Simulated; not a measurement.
# CH5AlO: a spread of methods and bases, part 2 of 2

Gaussian basis; the settings change from run to run. Earlier steps stand in the parts before.

## (7) r2SCAN50/def2-TZVPP

This run has finite nuclei.

The input, in.yaml:

```yaml
crystal:
  periodic: [false, false, false]
  atoms:
    - {symbol: C, position_ang: [-0.458701, 1.087280, -0.422268]}
    - {symbol: O, position_ang: [-0.579766, -0.252191, -0.043855]}
    - {symbol: Al, position_ang: [0.505619, -1.418557, 0.507597]}
    - {symbol: H, position_ang: [-0.793323, 1.217557, -1.456709]}
    - {symbol: H, position_ang: [0.573285, 1.454590, -0.349864]}
    - {symbol: H, position_ang: [-1.088263, 1.716895, 0.215156]}
    - {symbol: H, position_ang: [2.031567, -1.021609, 0.673239]}
    - {symbol: H, position_ang: [-0.098216, -2.841165, 0.820805]}
basis:
  gaussian: {orbitals: def2-TZVPP, nuclear_model: gaussian}
hamiltonian: {xc: {name: r2SCAN50}}
```

Started as:

```bash
$ dft run in.yaml --threads 4 --pin off --events-out ev --progress --plain --max-ram 10444MiB
```

Output, shortened:

```text
Functional definition: r2SCAN50
  name "r2SCAN50"
  cite "Bursch, Neugebauer, Ehlert & Grimme, J. Chem. Phys. 156, 134105 (2022) doi:10.1063/5.0086040"
  cite "Furness, Kaplan, Ning, Perdew & Sun, J. Phys. Chem. Lett. 11, 8208 (2020) doi:10.1021/acs.jpclett.0c02405"
  cite "Furness, Kaplan, Ning, Perdew & Sun, J. Phys. Chem. Lett. 11, 9248 (2020) doi:10.1021/acs.jpclett.0c03077"
  parent r2scan
[...]
998 factors; their error is unknown
[...]
mean field -9761.12256529 eV, -358.7146379481 hartree, gradient 4.7e-5 eV, S^2 0.000000; 0 other end points of the search recorded, 0 dependent functions left out
reference -9761.12257339 eV, -358.7146382456 hartree; 16, 16 occupied and 158, 158 virtual orbitals, 998 factors
Total energy: -9761.12257339 eV, -358.7146382456 hartree
```

Wall time 1.8 s (4 threads of Arm Neoverse V2, shared host).

## (8) SVWN5/6-31++G**

Options: atoms shaken by 0.08 Å, the search for lower states set to light.

The input, in.yaml:

```yaml
crystal:
  periodic: [false, false, false]
  atoms:
    - {symbol: C, position_ang: [-0.465048, 1.062076, -0.457528]}
    - {symbol: O, position_ang: [-0.696800, -0.213474, 0.063940]}
    - {symbol: Al, position_ang: [0.601746, -1.424948, 0.366456]}
    - {symbol: H, position_ang: [-0.777229, 1.219234, -1.404927]}
    - {symbol: H, position_ang: [0.443625, 1.421657, -0.439758]}
    - {symbol: H, position_ang: [-1.010225, 1.643670, 0.223778]}
    - {symbol: H, position_ang: [2.134646, -1.066205, 0.740631]}
    - {symbol: H, position_ang: [-0.167073, -2.895630, 0.849585]}
basis:
  gaussian: {orbitals: "6-31++G**"}
hamiltonian: {xc: {name: SVWN5}}
scf: {lower_state_search: light}
output: {forces: true}
```

Same command.

Output, shortened:

```text
Functional definition: SVWN5
  name "SVWN5"
  cite "Dirac, Proc. Camb. Phil. Soc. 26, 376 (1930) doi:10.1017/S0305004100016108"
  cite "Slater, Phys. Rev. 81, 385 (1951) doi:10.1103/PhysRev.81.385"
  cite "Vosko, Wilk & Nusair, Can. J. Phys. 58, 1200 (1980) doi:10.1139/p80-159"
[...]
891 factors; their error is unknown
[...]
mean field -9707.44425487 eV, -356.7419964243 hartree, gradient 1.8e-5 eV, S^2 0.000000; 0 other end points of the search recorded, 0 dependent functions left out
[...]
reference -9707.44432737 eV, -356.7419990888 hartree; 16, 16 occupied and 75, 75 virtual orbitals, 891 factors
Total energy: -9707.44432737 eV, -356.7419990888 hartree
Atom 0 at    -0.465048     1.062076    -0.457528 Å, force    -3.482229    -2.461262     2.943692 eV/Å
Atom 1 at    -0.696800    -0.213474     0.063940 Å, force     2.041805    -2.142592    -0.487067 eV/Å
Atom 2 at     0.601746    -1.424948     0.366456 Å, force    -2.029191    -0.227534     0.940275 eV/Å
Atom 3 at    -0.777229     1.219234    -1.404927 Å, force    -1.773884     0.171604    -3.745504 eV/Å
Atom 4 at     0.443625     1.421657    -0.439758 Å, force     5.973263     1.612681     0.427147 eV/Å
Atom 5 at    -1.010225     1.643670     0.223778 Å, force    -1.246274     1.917549     0.857084 eV/Å
Atom 6 at     2.134646    -1.066205     0.740631 Å, force    -0.193541     0.100533    -0.391336 eV/Å
Atom 7 at    -0.167073    -2.895630     0.849585 Å, force     0.710053     1.029019    -0.544290 eV/Å
Dipole moment:     0.307710     0.203790    -0.231929 e Å
```

Wall time 0.45 s (4 threads of Arm Neoverse V2, shared host).

Largest force 6.202 eV/Å, dipole 2.09 D.

## (9) wB97M-V/x2c-TZVPPall

Options: charge -1, multiplicity 2, restricted open-shell orbitals.

The input, in.yaml:

```yaml
crystal:
  periodic: [false, false, false]
  atoms:
    - {symbol: C, position_ang: [-0.458701, 1.087280, -0.422268]}
    - {symbol: O, position_ang: [-0.579766, -0.252191, -0.043855]}
    - {symbol: Al, position_ang: [0.505619, -1.418557, 0.507597]}
    - {symbol: H, position_ang: [-0.793323, 1.217557, -1.456709]}
    - {symbol: H, position_ang: [0.573285, 1.454590, -0.349864]}
    - {symbol: H, position_ang: [-1.088263, 1.716895, 0.215156]}
    - {symbol: H, position_ang: [2.031567, -1.021609, 0.673239]}
    - {symbol: H, position_ang: [-0.098216, -2.841165, 0.820805]}
basis:
  gaussian: {orbitals: x2c-TZVPPall}
total_charge: -1
magnetization: {spin_polarized: false, initial_magnetization: 1}
hamiltonian: {xc: {name: wB97M-V}}
output: {forces: true}
```

Same command.

Output, shortened:

```text
Functional definition: wB97M-V
  name "wB97M-V"
  cite "Mardirossian & Head-Gordon, J. Chem. Phys. 144, 214110 (2016) doi:10.1063/1.4952647"
  cite "Becke, J. Chem. Phys. 107, 8554 (1997) doi:10.1063/1.475007"
  cite "Vydrov & Van Voorhis, J. Chem. Phys. 133, 244103 (2010) doi:10.1063/1.3521275"
  # Of w^i u^j: cxij and so on, Table III.
[...]
  gx(w, u) = 1 - cx + cx01*u + cx10*w
  gss(w, u) = css00 + css04*u^4 + css10*w + css20*w^2 + css43*w^4*u^3
  gos(w, u) = cos00 + cos10*w + (cos20 + cos21*u)*w^2 + (cos60 + cos61*u)*w^6
[...]
      + integral(e_c_pw_mod_opposite_spin*gos(b97_w_opposite, b97_u_opposite)) + vv10(b, c)
893 factors; their error is unknown
234 factors; integrals over basis functions are off by at most 1.4e-5 eV
[...]
mean field -9775.51630453 eV, -359.2435981084 hartree, gradient 4.3e-5 eV, S^2 0.750000; 2 other end points of the search recorded, 0 dependent functions left out
[...]
reference -9775.51635251 eV, -359.2435998717 hartree; 17, 16 occupied and 157, 158 virtual orbitals, 893 factors
Total energy: -9775.51635251 eV, -359.2435998717 hartree
Relativity: scalar
Atom 0 at    -0.458701     1.087280    -0.422268 Å, force    -0.002679    -0.922016     0.276698 eV/Å
Atom 1 at    -0.579766    -0.252191    -0.043855 Å, force    -1.158842     1.745053    -0.740176 eV/Å
Atom 2 at     0.505619    -1.418557     0.507597 Å, force     1.118082    -1.111390     0.542092 eV/Å
Atom 3 at    -0.793323     1.217557    -1.456709 Å, force     0.012363     0.107153    -0.113806 eV/Å
Atom 4 at     0.573285     1.454590    -0.349864 Å, force     0.007847     0.040022    -0.010993 eV/Å
Atom 5 at    -1.088263     1.716895     0.215156 Å, force    -0.014021     0.152381     0.036299 eV/Å
Atom 6 at     2.031567    -1.021609     0.673239 Å, force     0.128478     0.099134    -0.005859 eV/Å
Atom 7 at    -0.098216    -2.841165     0.820805 Å, force    -0.091228    -0.110338     0.015746 eV/Å
Dipole moment:    -0.458028     1.063991    -0.404356 e Å
```

Wall time 7 s (4 threads of Arm Neoverse V2, shared host); peak memory 0.55 GiB.

Largest force 2.222 eV/Å.

## (10) r2SCAN/6-31++G**

Set apart from the defaults: atoms shaken by 0.03 Å, a grid of angular degree 23, D3(BJ) dispersion.

The input, in.yaml:

```yaml
crystal:
  periodic: [false, false, false]
  atoms:
    - {symbol: C, position_ang: [-0.455969, 1.124063, -0.406984]}
    - {symbol: O, position_ang: [-0.598453, -0.278026, -0.043000]}
    - {symbol: Al, position_ang: [0.525970, -1.463080, 0.540431]}
    - {symbol: H, position_ang: [-0.798853, 1.214733, -1.495705]}
    - {symbol: H, position_ang: [0.576504, 1.455337, -0.363240]}
    - {symbol: H, position_ang: [-1.093268, 1.718124, 0.168253]}
    - {symbol: H, position_ang: [1.967408, -0.997690, 0.677026]}
    - {symbol: H, position_ang: [-0.100391, -2.834766, 0.850057]}
basis:
  gaussian: {orbitals: "6-31++G**", final_grid: {core_spheres: 8, valence_spheres: 7, degree: 23}}
hamiltonian: {xc: {name: r2SCAN}, dispersion: d3bj}
```

Launched as before.

Output, shortened:

```text
Warning: the engine holds no damping parameters fitted to this dispersion correction and functional, so the run takes those fitted to r2scan beside the three-body term, which d3bj leaves out (hamiltonian.dispersion, under Limitations)
Functional definition: r2SCAN
  name "r2SCAN"
  cite "Furness, Kaplan, Ning, Perdew & Sun, J. Phys. Chem. Lett. 11, 8208 (2020) doi:10.1021/acs.jpclett.0c02405"
  cite "Furness, Kaplan, Ning, Perdew & Sun, J. Phys. Chem. Lett. 11, 9248 (2020) doi:10.1021/acs.jpclett.0c03077"
  parent r2scan
[...]
891 factors; their error is unknown
[...]
mean field -9760.03556935 eV, -358.6746915839 hartree, gradient 3.6e-5 eV, S^2 0.000000; 0 other end points of the search recorded, 0 dependent functions left out
reference -9760.03560101 eV, -358.6746927473 hartree; 16, 16 occupied and 75, 75 virtual orbitals, 891 factors
Total energy: -9760.06394746 eV, -358.6757344603 hartree
```

Run time: 0.6 s. Hardware: 4 threads of Arm Neoverse V2, shared host.

## (11) All runs side by side

| level | charge | multiplicity | geometry | functions | energy (eV) | time |
| --- | --- | --- | --- | --- | --- | --- |
| B2PLYP/x2c-TZVPPall | 0 | 1 | relaxed | 174 | -9772.853 | 3.7 s |
| B97/pcseg-2 | 0 | 1 | relaxed | 164 | -9762.772 | 11 s |
| r2SCAN0/ANO-RCC-VTZP | 1 | 2 | relaxed | 164 | -9765.255 | 20 s |
| PBEsol/6-31G* | 0 | 1 | scaled | 59 | -9727.994 | 0.4 s |
| rPW86-PBE/def2-SVPD | 0 | 1 | relaxed | 107 | -9784.966 | 3.6 s |
| r2SCAN50/def2-TZVPP | 0 | 1 | relaxed | 174 | -9761.123 | 1.8 s |
| SVWN5/6-31++G** | 0 | 1 | shaken | 91 | -9707.444 | 0.45 s |
| wB97M-V/x2c-TZVPPall | -1 | 2 | relaxed | 174 | -9775.516 | 7 s |
| r2SCAN/6-31++G** | 0 | 1 | shaken | 91 | -9760.064 | 0.6 s |

## (12) What came out

The summary covers parts 1 to 2.

```
                                         quantity                       value
                                             runs                           9
                                         quickest        PBEsol/6-31G*, 0.4 s
                                          slowest  r2SCAN0/ANO-RCC-VTZP, 20 s
spread of total energies, same state and geometry                     23.8 eV
                  dipole, same state and geometry              0.92 to 0.94 D
```

In words: r2SCAN0/ANO-RCC-VTZP took 50 times as long as PBEsol/6-31G*. The jobs differ in tasks and options as well as level. The totals spread over 24 eV; they can't be compared across methods or bases. Some of these runs are scalar-relativistic and others not, which shifts the totals of all-electron atoms past neon by eV; core potentials, where a basis has them, take the core out of the total altogether. At the PBE0-D4/def2-TZVP geometry and in the same state, runs without warnings or point charges leave forces up to 1.15 eV/Å (rPW86-PBE/def2-SVPD), against 6.2 eV/Å where the atoms were moved. At that geometry and state the dipole changes by 3 % between the lowest and highest value.
